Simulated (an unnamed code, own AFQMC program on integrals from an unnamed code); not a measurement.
# CH₂B (doublet): quantum Monte Carlo beside coupled cluster, cc-pVDZ, part 2 of 2

unnamed code, Gaussian basis, and an in-house AFQMC program on its integrals; all values are calculated; cc-pVDZ, frozen cores. The steps go on from the part before.

### Step 9. CCSDT(Q) on UHF

The input, in.yaml:

```yaml
crystal:
  periodic: [false, false, false]
  atoms:
    - {symbol: B, position_ang: [0.000000, 0.000000, 0.826501]}
    - {symbol: C, position_ang: [0.000000, 0.000000, -0.555344]}
    - {symbol: H, position_ang: [0.000000, -0.925158, -1.123694]}
    - {symbol: H, position_ang: [0.000000, 0.925158, -1.123694]}
basis:
  gaussian: {orbitals: cc-pVDZ}
magnetization: {spin_polarized: true, initial_magnetization: 1}
correlation: {method: ccsdt_q, electrons: outside_noble_gas}
```

Launch:

```bash
dft run in.yaml --threads 1 --pin off --events-out ev --progress --plain --max-ram 1843MiB
```

The program printed, shortened:

```text
Functional definition: HF
  name "HF"
  cite "Fock, Z. Phys. 61, 126 (1930) doi:10.1007/BF01340294"
  parent pbe
[...]
703 factors; integrals over basis functions are off by at most 1.8e-7 eV
[...]
mean field -1730.25134632 eV, -63.5855641709 hartree, gradient 1.8e-6 eV, S^2 0.921526; 12 other end points of the search recorded, 0 dependent functions left out
determinant -1730.25134632 eV, -63.5855641709 hartree, with singles and doubles -1735.91010774 eV, -63.7935198173 hartree
determinant -1729.54112607 eV, -63.5594640581 hartree, with singles and doubles -1734.93626180 eV, -63.7577316391 hartree
determinant -1729.43620867 eV, -63.5556084148 hartree, with singles and doubles -1734.97139235 eV, -63.7590226631 hartree
determinant -1728.62597608 eV, -63.5258329161 hartree, with singles and doubles -1733.33122891 eV, -63.6987477684 hartree
determinant -1727.50305900 eV, -63.4845664745 hartree, with singles and doubles -1733.06937946 eV, -63.6891249784 hartree
determinant -1727.34203684 eV, -63.4786490194 hartree, with singles and doubles -1733.03951797 eV, -63.6880275889 hartree
2 core orbitals not correlated: weight in the atoms' cores, before any rotation towards them, 1.000 or more for the frozen orbitals, at most 0.000 for the correlated occupied ones
reference -1730.25134632 eV, -63.5855641709 hartree; 5, 4 occupied and 31, 32 virtual orbitals, 703 factors
second order -4.82387400 eV of doubles, -0.00000000 eV of singles
cycle   1  -5.26988153 eV  change   -4.5e-1 eV  update   8.3e-2
[...]
cycle  17  -5.90416258 eV  change    6.9e-7 eV  update   1.1e-6
perturbative correction -0.01465159 eV, -0.0005384362 hartree
Total energy: -1736.17016049 eV, -63.8030765798 hartree
```

Run time: 16 s. Hardware: 1 thread of Arm Neoverse V1, shared host.

From the report: ⟨S²⟩ of the determinant 0.922 (pure doublet: 0.75); correlation -5.9188 eV; T1 0.049; largest double amplitude 0.13.

### Step 10. Phaseless AFQMC, CISD trial on UHF

It reads the integrals that the CCSD(T) run on this determinant wrote.

Launch:

```bash
afqmc ham --method phaseless --trial cisd --walkers 60 --populations 1 --least-time 40 --time-step 0.005 --steps-per-block 50 --equilibration-blocks 28 --max-blocks 300 --target-error 0.00036 --factor-cut 1e-05 --start spin_pure --seed 3388 --release-times 0.24,0.51,0.99,1.62,2.4 --release-step 0.03 --release-every 4 --taylor-order 6
```

The program printed:

```text
orbitals 36  electrons 5 4  factors 284 of 350
reference energy -63.58556355 Eh
CCSD correlation -0.20811920 Eh in 13 cycles, weight of the determinant in the CISD state 0.8620
energy of the start -63.785914 Eh
 block  time / (1/Eh)  mean weight  energy / Eh
     1     0.250  0.9990  -63.788319
     2     0.500  1.0001  -63.791181
     3     0.750  0.9988  -63.795055
     4     1.000  1.0025  -63.794370
     5     1.250  1.0016  -63.794727
     6     1.500  0.9977  -63.798525
     7     1.750  1.0003  -63.795851
     8     2.000  1.0004  -63.801321
     9     2.250  0.9996  -63.800514
    10     2.500  0.9996  -63.798279
    17     4.250  0.9988  -63.804540
    25     6.250  0.9991  -63.801899
    33     8.250  1.0010  -63.804024
    41    10.250  1.0017  -63.803799
    49    12.250  0.9976  -63.802776
    57    14.250  0.9996  -63.798552
    65    16.250  0.9989  -63.801065
    73    18.250  1.0020  -63.809582
    81    20.250  1.0009  -63.795651
    89    22.250  0.9999  -63.803567
    97    24.250  1.0010  -63.803102
   105    26.250  1.0015  -63.801101
   113    28.250  1.0014  -63.804344
   121    30.250  1.0018  -63.810961
   129    32.250  0.9999  -63.802743
   137    34.250  0.9998  -63.797759
   145    36.250  1.0008  -63.797592
   153    38.250  0.9982  -63.797514
   161    40.250  1.0009  -63.803541
   169    42.250  1.0018  -63.803834
   177    44.250  1.0009  -63.804769
   185    46.250  0.9980  -63.802916
   193    48.250  1.0019  -63.796451
   201    50.250  1.0006  -63.804040
   209    52.250  1.0007  -63.799238
   217    54.250  1.0013  -63.797284
   225    56.250  1.0021  -63.802278
   233    58.250  0.9982  -63.801203
   241    60.250  0.9996  -63.798618
   249    62.250  1.0014  -63.798236
   257    64.250  0.9985  -63.798920
   265    66.250  1.0007  -63.805020
   273    68.250  1.0005  -63.805728
   281    70.250  1.0000  -63.798566
   289    72.250  0.9988  -63.800266
   297    74.250  0.9994  -63.811410
   305    76.250  1.0011  -63.808316
   313    78.250  0.9973  -63.827456
   321    80.250  0.9987  -63.803972
blocks merged  error / Eh  count
     1  0.000297  300
     2  0.000385  150
     4  0.000474  75
     8  0.000553  37
    16  0.000580  18
    32  0.000650  9
released: time / (1/Eh)  energy / Eh  error  mean overlap
  0.24  -63.802653  0.000668  1.0035
  0.51  -63.802642  0.000519  1.0001
  0.99  -63.803292  0.000387  0.9980
  1.62  -63.802490  0.000527  1.0023
  2.40  -63.803280  0.000657  1.0030
energy -63.802625 +/- 0.000580 Eh
```

Energy -1736.1579 ± 0.0158 eV. Caveats: constraint bias not in the error; error above the target.

### Step 11. Phaseless AFQMC, single-determinant trial on UHF

It reads the integrals that the CCSD(T) run on this determinant wrote.

Launch:

```bash
afqmc ham --method phaseless --trial hf --walkers 120 --populations 1 --least-time 40 --time-step 0.005 --steps-per-block 20 --equilibration-blocks 112 --max-blocks 600 --target-error 0.00108 --factor-cut 1e-05 --start spin_pure --seed 1570 --taylor-order 6
```

The program printed:

```text
orbitals 36  electrons 5 4  factors 284 of 350
reference energy -63.58556355 Eh
CCSD correlation -0.20811920 Eh in 13 cycles, weight of the determinant in the CISD state 0.8620
energy of the start -63.589949 Eh
 block  time / (1/Eh)  mean weight  energy / Eh
     1     0.100  0.9996  -63.635789
     2     0.200  1.0013  -63.667788
     3     0.300  1.0013  -63.692084
     4     0.400  1.0007  -63.710053
     5     0.500  1.0014  -63.728439
     6     0.600  1.0006  -63.744195
     7     0.700  1.0009  -63.752955
     8     0.800  1.0009  -63.771488
     9     0.900  1.0015  -63.786165
    10     1.000  0.9994  -63.788936
    18     1.800  1.0017  -63.817779
    35     3.500  1.0010  -63.772874
    52     5.200  0.9988  -63.821450
    69     6.900  1.0005  -63.804928
    86     8.600  0.9982  -63.817955
   103    10.300  0.9998  -63.817435
   120    12.000  0.9988  -63.819157
   137    13.700  0.9992  -63.798919
   154    15.400  1.0010  -63.822168
   171    17.100  1.0003  -63.803697
   188    18.800  1.0009  -63.787187
   205    20.500  1.0010  -63.790592
   222    22.200  1.0002  -63.816282
   239    23.900  0.9990  -63.798485
   256    25.600  0.9983  -63.817390
   273    27.300  1.0015  -63.804443
   290    29.000  0.9994  -63.803417
   307    30.700  1.0004  -63.795242
   324    32.400  1.0010  -63.812881
   341    34.100  1.0011  -63.796585
   358    35.800  1.0002  -63.828664
   375    37.500  0.9993  -63.794548
   392    39.200  1.0006  -63.811773
   409    40.900  1.0012  -63.823049
   426    42.600  1.0002  -63.838445
   443    44.300  1.0009  -63.832226
   460    46.000  0.9986  -63.819385
   477    47.700  1.0019  -63.796121
   494    49.400  1.0004  -63.793258
   511    51.100  1.0020  -63.817455
   528    52.800  0.9985  -63.788096
   545    54.500  0.9993  -63.796253
   562    56.200  1.0013  -63.808240
   579    57.900  0.9977  -63.799845
   596    59.600  1.0000  -63.814092
   613    61.300  1.0005  -63.790863
   630    63.000  0.9998  -63.776299
   647    64.700  0.9988  -63.778233
   664    66.400  1.0016  -63.800808
   681    68.100  0.9993  -63.791013
   698    69.800  1.0006  -63.800956
blocks merged  error / Eh  count
     1  0.000679  600
     2  0.000895  300
     4  0.001144  150
     8  0.001443  75
    16  0.001771  37
    32  0.001890  18
    64  0.002350  9
energy -63.802149 +/- 0.001890 Eh
```

Energy -1736.1449 ± 0.0514 eV. Caveats: constraint bias not in the error; error above the target. The error still grows with block length (0.0482 to 0.0639 eV), so the bar may be too small.

### Step 12. Free-projection AFQMC, CISD trial on UHF

It reads the integrals that the CCSD(T) run on this determinant wrote.

Launch:

```bash
afqmc ham --method free --trial cisd --walkers 60 --time-step 0.03 --max-blocks 80 --target-error 0.00036 --factor-cut 1e-05 --seed 2672 --times 0,0.3,0.6,1.2,1.8,2.4,3.6,4.8,6 --taylor-order 8
```

The program printed:

```text
orbitals 36  electrons 5 4  factors 284 of 350
reference energy -63.58556355 Eh
CCSD correlation -0.20811920 Eh in 13 cycles, weight of the determinant in the CISD state 0.8620
repeat  energy at the last time / Eh  error
    10  -63.800518  0.003881
    20  -63.803225  0.003067
    30  -63.801676  0.002183
    40  -63.801168  0.001800
    50  -63.801916  0.001694
    60  -63.802393  0.001475
    70  -63.802301  0.001359
    80  -63.801914  0.001208
time / (1/Eh)  energy / Eh  error  mean overlap
  0.00  -63.793730  0.000185  1.1607
  0.30  -63.799039  0.000237  1.1525
  0.60  -63.800841  0.000276  1.1507
  1.20  -63.801707  0.000329  1.1627
  1.80  -63.802654  0.000340  1.1644
  2.40  -63.802255  0.000466  1.1879
  3.60  -63.802664  0.000685  1.2287
  4.80  -63.801630  0.000716  1.2682
  6.00  -63.801914  0.001208  1.3126
energy -63.801914 +/- 0.001208 Eh
```

Hardware: 1 thread of Arm Neoverse V1, shared host.

Energy -1736.1385 ± 0.0329 eV. The run doesn't count as converged. Caveats: remainder of the start not in the error; start is not spin pure; error above the target.

### Step 13. AFQMC on the ladder

On the UHF determinant, counted from CCSDT(Q) (a yardstick, not exact):

```tsv
level	energy (eV)	from CCSDT(Q) (meV)	statistical error (meV)
HF	-1730.2513	+5918.8	
MP2	-1735.0752	+1095.0	
CCSD	-1735.9145	+255.6	
CCSD(T)	-1736.1215	+48.7	
CCSDT(Q)	-1736.1702	0.0	
Phaseless AFQMC, CISD trial, step 0.005, 60 walkers	-1736.1579	+12.3	15.8
Phaseless AFQMC, single-determinant trial, step 0.005, 120 walkers	-1736.1449	+25.3	51.4
```

The functionals' totals stand on their own zeros and serve differences with other points: PBE -1738.820 eV; r2SCAN -1740.454 eV; PBE0 -1739.158 eV; B3LYP -1741.678 eV; wB97M-V -1740.449 eV; B2PLYP -1739.432 eV.

### Step 14. Results

The summary covers parts 1 to 2.

| quantity | value |
| --- | --- |
| CCSD(T) on UHF from CCSDT(Q) | +48.7 meV |
| Phaseless AFQMC, CISD trial on UHF from CCSDT(Q) | +12.3 ± 15.8 meV |
| Phaseless AFQMC, single-determinant trial on UHF from CCSDT(Q) | +25.3 ± 51.4 meV |

In words: On UHF the phaseless walk with the CISD trial lies +12.3 meV from CCSDT(Q), within three error bars. Error bars are statistical and leave out the constraint, the time step and what remains of the start.
